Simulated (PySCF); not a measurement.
**C6H5F: electronic excitations at several levels of theory, part 1 of 2**

How much do the electronic excitations of C6H5F (`Fc1ccccc1`) depend on the level of theory, and what does each level cost?

The runs use PySCF 2.14.0, with density-fitted response routines of our own; the level of theory stands in each step. All values are computed, except where a source is named. Atoms count from 0, in the outputs and in this text.

**The experiment to reproduce.**

From NIST CCCBDB Release 22 (SRD 101), experimental dipoles, for the gas: dipole moment 1.6 D.

From NIST CCCBDB Release 22 (SRD 101), experimental polarizabilities, for the gas: polarisability 10.2 Å³.

Loos, Jacquemin, substituted benzenes, arXiv:2401.13809 (2024) reports, for the gas: excitation to 1B 2(pi->pi*) 4.69 eV; excitation to 1A 1(pi->pi*) 6.19 eV; excitation to 1B 1(Ryd) 6.32 eV.

The results are compared with them further down.

## Step 1: The starting structure

12 atoms, charge 0, multiplicity 1; geometry from: GFN2-xTB.

Bonds of the start (Å): F0–C1 1.35, C1–C2 1.38, C2–C3 1.38, C3–C4 1.39, C4–C5 1.39, C5–C6 1.38, C6–C1 1.38, C2–H7 1.08, C3–H8 1.08, C4–H9 1.08, C5–H10 1.08, C6–H11 1.08.

## Step 2: Optimising the geometry at PBE0-D3(BJ)/def2-SVP

Job settings and geometry (Å):

```
{"job": {"xc": "PBE0", "basis": "def2-SVP", "d3": "d3bj", "grid": 1, "kind": "geom"}, "charge": 0, "multiplicity": 1}
F     -2.255213    -1.465224     0.011692
C     -1.122564    -0.729488     0.004484
C      0.097591    -1.379539    -0.019046
C      1.252996    -0.617615    -0.026258
C      1.178173     0.765381    -0.009484
C     -0.054904     1.395957     0.014139
C     -1.220560     0.649697     0.020793
H      0.130888    -2.457517    -0.030474
H      2.214578    -1.107869    -0.044809
H      2.083462     1.353298    -0.013799
H     -0.111310     2.473986     0.027126
H     -2.191939     1.118246     0.039608
```

The log of the run:

```text
step   0  E = -330.88156146  max force = 0.016741
step   1  E = -330.88280322  max force = 0.002644
step   2  E = -330.88281840  max force = 0.000978
step   3  E = -330.88281249  max force = 0.001256
step   4  E = -330.88281901  max force = 0.000358
optimisation converged
```

Wall time 18 s (1 thread, shared host).

The steps of the relaxation:

```csv
step,energy from step 0 (eV),largest force component (eV/Å)
0,0.0000,0.8609
1,-0.0338,0.1360
2,-0.0342,0.0503
3,-0.0340,0.0646
4,-0.0342,0.0184
```

Distances of close pairs at the start and the end, largest changes first:

```csv
bond,before (Å),after (Å),change (Å)
F0–C1,1.351,1.333,-0.018
C3–H8,1.080,1.092,+0.013
C2–H7,1.079,1.091,+0.013
C5–H10,1.080,1.092,+0.013
C6–H11,1.079,1.091,+0.013
C4–H9,1.079,1.092,+0.012
C2–C3,1.384,1.394,+0.010
C5–C6,1.384,1.394,+0.010
```

The next job starts from the end point, and lists it.

```csv
at the end point,value
point group (found at 0.08 Å tolerance),C2v
"rotational constants (GHz, main isotopes)","5.684, 2.571, 1.770"
dipole moment (D),1.35
```

## Step 3: Excited states and response: PBE0/def2-SVPD

Job settings and geometry (Å):

```
{"job": {"kind": "uv", "xc": "PBE0", "basis": "def2-SVPD", "ip": true}, "charge": 0, "multiplicity": 1}
F     -2.234550    -1.277680    -0.121155
C     -1.116981    -0.551263    -0.129387
C      0.112509    -1.200049    -0.154039
C      1.276702    -0.433393    -0.162313
C      1.207122     0.959731    -0.146137
C     -0.037926     1.588301    -0.121677
C     -1.211289     0.835687    -0.113094
H      0.140264    -2.291031    -0.166312
H      2.247931    -0.933117    -0.181476
H      2.122451     1.555064    -0.152549
H     -0.100271     2.678868    -0.108950
H     -2.196855     1.304179    -0.094074
```

With the program's defaults for keys left out, this is: TDDFT PBE0/def2-SVPD, vertical, gas phase, core orbitals frozen in the response.

The log of the run:

```text
coarse grid: 10704 points
cycle   1  E = -330.7979344555  dE =  1.096e+00  |g| = 4.453e-01  |ddm| = 1.045e+01
cycle   2  E = -330.7754442780  dE =  2.249e-02  |g| = 5.655e-01  |ddm| = 2.704e+00
cycle   3  E = -330.8391980042  dE = -6.375e-02  |g| = 8.117e-02  |ddm| = 9.756e-01
cycle   4  E = -330.8407178512  dE = -1.520e-03  |g| = 3.643e-02  |ddm| = 3.130e-01
cycle   5  E = -330.8410752032  dE = -3.574e-04  |g| = 8.273e-03  |ddm| = 1.166e-01
cycle   6  E = -330.8410896007  dE = -1.440e-05  |g| = 2.848e-03  |ddm| = 3.402e-02
cycle   7  E = -330.8410915268  dE = -1.926e-06  |g| = 4.496e-04  |ddm| = 8.585e-03
final grid: 105712 points
cycle   8  E = -330.8889828476  dE = -2.719e-05  |g| = 7.064e-03  |ddm| = 1.884e-01
cycle   9  E = -330.8889751611  dE =  7.686e-06  |g| = 9.616e-03  |ddm| = 4.250e-02
cycle  10  E = -330.8889948907  dE = -1.973e-05  |g| = 1.047e-03  |ddm| = 2.319e-02
cycle  11  E = -330.8889951032  dE = -2.125e-07  |g| = 1.901e-04  |ddm| = 2.907e-03
cycle  12  E = -330.8889951102  dE = -6.959e-09  |g| = 6.556e-05  |ddm| = 1.139e-03
cycle  13  E = -330.8889951111  dE = -9.505e-10  |g| = 3.274e-05  |ddm| = 2.173e-04
cycle  14  E = -330.8889951114  dE = -2.962e-10  |g| = 2.320e-06  |ddm| = 9.011e-05
converged SCF energy = -330.8889951114

Static polarisability (au): isotropic 67.330, principal 41.748 79.051 81.190

Singlet excitations
state   eV       nm        f      main configurations
  1   5.4201    228.7   0.01318   H->L 0.68, H-1->L+1 0.31
  2   6.1953    200.1   0.00106   H->L+1 0.55, H-1->L 0.45
  3   7.0747    175.3   0.00431   H->L+2 0.99
  4   7.1386    173.7   0.57820   H-1->L 0.53, H->L+1 0.43
  5   7.1702    172.9   0.55527   H-1->L+1 0.66, H->L 0.30
  6   7.4451    166.5   0.00000   H-1->L+2 0.99
  7   7.5961    163.2   0.01331   H->L+4 0.91
  8   7.6834    161.4   0.00433   H-2->L 0.97
  9   7.7075    160.9   0.00000   H->L+3 0.98
 10   7.9104    156.7   0.00000   H-2->L+1 0.98

Triplet excitations (Tamm-Dancoff, eV): 4.0930 4.5637 4.7656 5.3608
Vertical ionisation energy (delta-SCF) = 9.2567 eV
```

Wall time 43 s (1 thread, shared host).

The orbitals next to the gap, with their largest atomic shares:

```csv
orbital,eV,atoms
HOMO−3,-10.52,"C4 17 %, C3 16 %, C5 16 %"
HOMO−2,-9.92,"C1 12 %, F0 12 %, C5 12 %"
HOMO−1,-7.67,"C6 21 %, C2 21 %, C3 20 %"
HOMO,-7.26,"C4 24 %, C1 20 %, F0 11 %"
LUMO,-0.59,"C3 19 %, C5 19 %, C6 18 %"
LUMO+1,-0.27,"C4 22 %, C1 21 %, C5 12 %"
LUMO+2,0.99,"C4 14 %, H9 12 %, C5 12 %"
```

With each of the 10 states as a Gaussian band of 0.4 eV half-width at 1/e, the curve within the window shown has maxima at 229 nm (ε 530), 173 nm (ε 46,000) L/(mol cm). Beyond the last state computed it falls off for lack of states. The curve at chosen wavelengths:

```json
{"nm": "151", "ε (L/mol/cm)": "126"}
{"nm": "155", "ε (L/mol/cm)": "830"}
{"nm": "159", "ε (L/mol/cm)": "4066"}
{"nm": "164", "ε (L/mol/cm)": "17181"}
{"nm": "168", "ε (L/mol/cm)": "33974"}
{"nm": "172", "ε (L/mol/cm)": "45409"}
{"nm": "176", "ε (L/mol/cm)": "42771"}
{"nm": "181", "ε (L/mol/cm)": "25869"}
{"nm": "185", "ε (L/mol/cm)": "12877"}
{"nm": "189", "ε (L/mol/cm)": "5124"}
{"nm": "193", "ε (L/mol/cm)": "1696"}
{"nm": "198", "ε (L/mol/cm)": "371"}
{"nm": "202", "ε (L/mol/cm)": "137"}
{"nm": "206", "ε (L/mol/cm)": "107"}
{"nm": "210", "ε (L/mol/cm)": "152"}
{"nm": "215", "ε (L/mol/cm)": "266"}
{"nm": "219", "ε (L/mol/cm)": "378"}
{"nm": "223", "ε (L/mol/cm)": "476"}
{"nm": "227", "ε (L/mol/cm)": "529"}
{"nm": "232", "ε (L/mol/cm)": "515"}
{"nm": "236", "ε (L/mol/cm)": "449"}
{"nm": "240", "ε (L/mol/cm)": "356"}
{"nm": "244", "ε (L/mol/cm)": "260"}
{"nm": "249", "ε (L/mol/cm)": "158"}
{"nm": "253", "ε (L/mol/cm)": "99"}
{"nm": "257", "ε (L/mol/cm)": "58"}
```

Further results of this job:

```csv
property,computed,measured
dipole moment (D),1.48,1.60
polarisability (Å³),9.98,10.20
HOMO–LUMO gap (eV),6.68,–
−ε(HOMO) (eV),7.26,–
```

Measured: gas; NIST CCCBDB Release 22 (SRD 101), experimental dipoles; gas; NIST CCCBDB Release 22 (SRD 101), experimental polarizabilities.

Measured excitation energies, for comparison:

```csv
state,eV,kind
1B_2(pi->pi*),4.69,0-0 transition
1B_2(pi->pi*),4.84,absorption maximum
1A_1(pi->pi*),6.19,absorption maximum
1A_1(pi->pi*),6.21,absorption maximum
1B_1(Ryd),6.32,0-0 transition
1B_1(Ryd),6.89,0-0 transition
1A_1(pi->pi*),6.99,absorption maximum
1A_1(pi->pi*),7.00,absorption maximum
```

Sources: gas; Loos, Jacquemin, substituted benzenes, arXiv:2401.13809 (2024).

## Step 4: Excited states and response: BHandHLYP/def2-SVPD

The job, as its differences from that of step 3:

```diff
@@ -1,2 +1,2 @@
-{"job": {"kind": "uv", "xc": "PBE0", "basis": "def2-SVPD", "ip": true}, "charge": 0, "multiplicity": 1}
+{"job": {"kind": "uv", "xc": "BHandHLYP", "basis": "def2-SVPD", "ip": true}, "charge": 0, "multiplicity": 1}
 F     -2.234550    -1.277680    -0.121155
```

Level: TDDFT BHandHLYP/def2-SVPD, vertical, gas phase, core orbitals frozen in the response.

The log of the run:

```text
coarse grid: 10704 points
cycle   1  E = -330.9866958336  dE =  1.342e+00  |g| = 4.579e-01  |ddm| = 1.015e+01
cycle   2  E = -331.0004133991  dE = -1.372e-02  |g| = 4.352e-01  |ddm| = 2.243e+00
cycle   3  E = -331.0341478264  dE = -3.373e-02  |g| = 6.233e-02  |ddm| = 7.531e-01
cycle   4  E = -331.0348739976  dE = -7.262e-04  |g| = 3.200e-02  |ddm| = 2.089e-01
cycle   5  E = -331.0351489260  dE = -2.749e-04  |g| = 5.298e-03  |ddm| = 1.099e-01
cycle   6  E = -331.0351549099  dE = -5.984e-06  |g| = 1.886e-03  |ddm| = 2.171e-02
final grid: 105712 points
cycle   7  E = -331.0747605492  dE = -1.692e-05  |g| = 2.034e-03  |ddm| = 1.261e-01
cycle   8  E = -331.0747603883  dE =  1.609e-07  |g| = 2.254e-03  |ddm| = 1.318e-02
cycle   9  E = -331.0747616087  dE = -1.220e-06  |g| = 2.295e-04  |ddm| = 5.613e-03
cycle  10  E = -331.0747616204  dE = -1.165e-08  |g| = 1.089e-04  |ddm| = 8.424e-04
cycle  11  E = -331.0747616236  dE = -3.245e-09  |g| = 2.658e-05  |ddm| = 3.932e-04
cycle  12  E = -331.0747616238  dE = -1.575e-10  |g| = 8.851e-06  |ddm| = 7.664e-05
converged SCF energy = -331.0747616238

Static polarisability (au): isotropic 66.490, principal 41.519 78.280 79.671

Singlet excitations
state   eV       nm        f      main configurations
  1   5.6002    221.4   0.01307   H->L 0.67, H-1->L+1 0.32
  2   6.1869    200.4   0.00000   H->L+1 0.51, H-1->L 0.48
  3   7.2407    171.2   0.00530   H->L+2 0.97
  4   7.2839    170.2   0.61687   H-1->L 0.50, H->L+1 0.47
  5   7.3336    169.1   0.62987   H-1->L+1 0.66, H->L 0.31
  6   7.5478    164.3   0.00000   H-1->L+2 0.95
  7   7.7322    160.3   0.02218   H->L+4 0.84
  8   7.9222    156.5   0.00000   H->L+3 0.94
  9   8.0636    153.8   0.04649   H-1->L+3 0.78, H->L+5 0.15
 10   8.2252    150.7   0.00000   H-1->L+4 0.80, H-1->L+5 0.09

Triplet excitations (Tamm-Dancoff, eV): 3.9803 4.7158 4.8731 5.5192
Vertical ionisation energy (delta-SCF) = 9.1444 eV
```

Wall time 42 s (1 thread, shared host).

Key values: HOMO -8.13 eV, LUMO 0.42 eV; lowest singlet 5.60 eV.

## Step 5: TDDFT and polarisability: CAM-B3LYP/def2-SVPD

The job, as its differences from that of step 4:

```diff
@@ -1,2 +1,2 @@
-{"job": {"kind": "uv", "xc": "BHandHLYP", "basis": "def2-SVPD", "ip": true}, "charge": 0, "multiplicity": 1}
+{"job": {"kind": "uv", "xc": "CAM-B3LYP", "basis": "def2-SVPD", "ip": true}, "charge": 0, "multiplicity": 1}
 F     -2.234550    -1.277680    -0.121155
```

Level: TDDFT CAM-B3LYP/def2-SVPD, vertical, gas phase, core orbitals frozen in the response.

The log of the run:

```text
coarse grid: 10704 points
cycle   1  E = -330.9959451622  dE =  1.297e+00  |g| = 4.582e-01  |ddm| = 1.080e+01
cycle   2  E = -330.9969997455  dE = -1.055e-03  |g| = 5.032e-01  |ddm| = 2.039e+00
cycle   3  E = -331.0407163790  dE = -4.372e-02  |g| = 5.547e-02  |ddm| = 7.533e-01
cycle   4  E = -331.0412525614  dE = -5.362e-04  |g| = 2.755e-02  |ddm| = 2.024e-01
cycle   5  E = -331.0414372849  dE = -1.847e-04  |g| = 4.867e-03  |ddm| = 1.072e-01
cycle   6  E = -331.0414423933  dE = -5.108e-06  |g| = 1.394e-03  |ddm| = 2.055e-02
final grid: 105712 points
cycle   7  E = -331.1025102839  dE = -2.851e-05  |g| = 3.555e-03  |ddm| = 1.306e-01
cycle   8  E = -331.1025095274  dE =  7.565e-07  |g| = 4.325e-03  |ddm| = 1.493e-02
cycle   9  E = -331.1025128013  dE = -3.274e-06  |g| = 2.867e-04  |ddm| = 6.869e-03
cycle  10  E = -331.1025128147  dE = -1.339e-08  |g| = 1.350e-04  |ddm| = 1.016e-03
cycle  11  E = -331.1025128189  dE = -4.220e-09  |g| = 2.374e-05  |ddm| = 4.231e-04
cycle  12  E = -331.1025128190  dE = -1.376e-10  |g| = 1.060e-05  |ddm| = 9.369e-05
converged SCF energy = -331.1025128190

Static polarisability (au): isotropic 67.331, principal 41.798 79.103 81.091

Singlet excitations
state   eV       nm        f      main configurations
  1   5.4267    228.5   0.01248   H->L 0.68, H-1->L+1 0.32
  2   6.2059    199.8   0.00074   H->L+1 0.54, H-1->L 0.45
  3   7.1524    173.3   0.59571   H-1->L 0.53, H->L+1 0.44
  4   7.1876    172.5   0.58351   H-1->L+1 0.66, H->L 0.31
  5   7.2166    171.8   0.00409   H->L+2 0.96
  6   7.5528    164.2   0.00000   H-1->L+2 0.94
  7   7.6413    162.3   0.01829   H->L+4 0.82, H->L+5 0.08
  8   7.8982    157.0   0.00000   H->L+3 0.94
  9   7.9466    156.0   0.00813   H-2->L 0.97
 10   8.0713    153.6   0.04700   H-1->L+3 0.68, H->L+5 0.23

Triplet excitations (Tamm-Dancoff, eV): 4.1023 4.6274 4.8194 5.3996
Vertical ionisation energy (delta-SCF) = 9.3123 eV
```

Wall time 46 s (1 thread, shared host).

In short: HOMO -8.49 eV, LUMO 0.49 eV; lowest singlet 5.43 eV.

(Continued in part 2 of 2.)
